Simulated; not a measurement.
# The cluster Si₂Se: reading failed and doubtful runs

Aim: try 2 inputs for the cluster Si₂Se as typed, read how each ends, and find what has to change.

Method: the settings change from run to run; program: unnamed code, Gaussian basis.

**1. The molecule**

An earlier PBE-D4 in a triple-zeta def2 set relaxation fixed the geometry.

3 atoms, charge 0, spin multiplicity 1.

Atoms are counted from 1 here; the program's logs count them from 0.

Bond lengths: Si1–Si2 2.417 Å, Si1–Se3 2.296 Å, Si2–Se3 2.296 Å. Angles: Si2–Si1–Se3 58.2°, Si1–Si2–Se3 58.2°, Si1–Se3–Si2 63.5°.

**2. Attempt 1**

The input, in.yaml:

```yaml
crystal:
  periodic: [false, false, false]
  atoms:
    - {symbol: Si, position_ang: [-0.681504, 1.242181, -0.042681]}
    - {symbol: Si, position_ang: [0.774654, -0.451456, 1.128876]}
    - {symbol: Se, position_ang: [-0.053963, -0.790764, -0.997768]}
basis:
  gaussian: {orbitals: 6-31G, fitting: {mean_field: def2-universal-jkfit}, final_grid: {core_spheres: 5, valence_spheres: 4, degree: 11}}
total_charge: 4
hamiltonian: {xc: {name: CAM-B3LYP}}
accuracy: high
output: {forces: true}
```

Launch:

```console
$ dft run in.yaml --threads 4 --pin off --events-out ev --progress --plain --max-ram 3916MiB
```

The program printed, cut to the lines that bear on the results:

```text
Functional definition: CAM-B3LYP
  name "CAM-B3LYP"
  cite "Yanai, Tew & Handy, Chem. Phys. Lett. 393, 51 (2004) doi:10.1016/j.cplett.2004.06.011"
  cite "Iikura, Tsuneda, Yanai & Hirao, J. Chem. Phys. 115, 3540 (2001) doi:10.1063/1.1383587"
  cite "Becke, Phys. Rev. A 38, 3098 (1988) doi:10.1103/PhysRevA.38.3098"
  cite "Lee, Yang & Parr, Phys. Rev. B 37, 785 (1988) doi:10.1103/PhysRevB.37.785"
  cite "Vosko, Wilk & Nusair, Can. J. Phys. 58, 1200 (1980) doi:10.1139/p80-159"
[...]
  # Exact exchange under (alpha + beta erf(omega r))/r, Becke's under what is left of 1/r.
[...]
522 factors; integrals over basis functions are off by at most 1.4e-3 eV
522 factors; integrals over basis functions are off by at most 1.6e-6 eV
[...]
mean field -81020.89788181 eV, -2977.4630792193 hartree, gradient 1.8e-8 eV, S^2 0.000000; 1 other end points of the search recorded, 0 dependent functions left out
[...]
reference -81020.89789945 eV, -2977.4630798678 hartree; 29, 29 occupied and 26, 26 virtual orbitals, 522 factors
Total energy: -81020.89789945 eV, -2977.4630798678 hartree
Atom 0 at    -0.681504     1.242181    -0.042681 Å, force    -2.131518     4.232239     0.249292 eV/Å
Atom 1 at     0.774654    -0.451456     1.128876 Å, force     2.522292    -0.991436     4.205408 eV/Å
Atom 2 at    -0.053963    -0.790764    -0.997768 Å, force    -0.390774    -3.240803    -4.454700 eV/Å
Dipole moment:     0.117234     1.505030     1.933361 e Å
```

Run time: 0.71 s. Hardware: 4 threads of Arm Neoverse V2, shared host.

Diagnosis: The run converged, but a converged run isn't a right one. The charge is far from anything that the molecule holds. Its coordinates are also moved off the relaxed structure (shortest distance 2.31 Å, against 2.30 Å), and have to be restored too. It asks for charge +4; the species has 0. Its energy belongs to another ion. Fix: type the charge that the molecule really has.

**3. Attempt 2**

The input, in.yaml:

```yaml
crystal:
  periodic: [false, false, false]
  atoms:
    - {symbol: Si, position_ang: [-0.682439, 1.101685, -0.098775]}
    - {symbol: Si, position_ang: [0.572030, -0.460301, 1.205449]}
    - {symbol: Se, position_ang: [0.067711, -0.726129, -1.021491]}
basis:
  gaussian: {orbitals: cc-pVTZ}
hamiltonian: {xc: {name: wB97M-V}, dispersion: d4}
output: {forces: true}
```

The command is unchanged.

The program printed:

```text
Error: invalid value for `hamiltonian.dispersion`: no damping is tabulated for this functional; type it, or the functional that lends it
```

Run time: 0.05 s. Hardware: 4 threads of Arm Neoverse V2, shared host.

What is wrong: Refused before any calculation. The dispersion term doesn't go with the functional. Its coordinates are also moved off the relaxed structure (shortest distance 2.18 Å, against 2.30 Å), and have to be restored too. Fix: leave the dispersion key out, since this functional holds its own nonlocal correlation.

**4. Summary**

| attempt | level | ended | cause | time |
| --- | --- | --- | --- | --- |
| 1 | CAM-B3LYP/6-31G | converged | the charge is far from anything that the molecule holds | 0.71 s |
| 2 | wB97M-V/cc-pVTZ | refused | the dispersion term doesn't go with the functional | 0.05 s |

1 converged, 1 refused. A refusal costs next to no computing time. The dangerous case is the input that converges on a wrong geometry, charge, spin, basis or grid: often only a look at the input shows it.
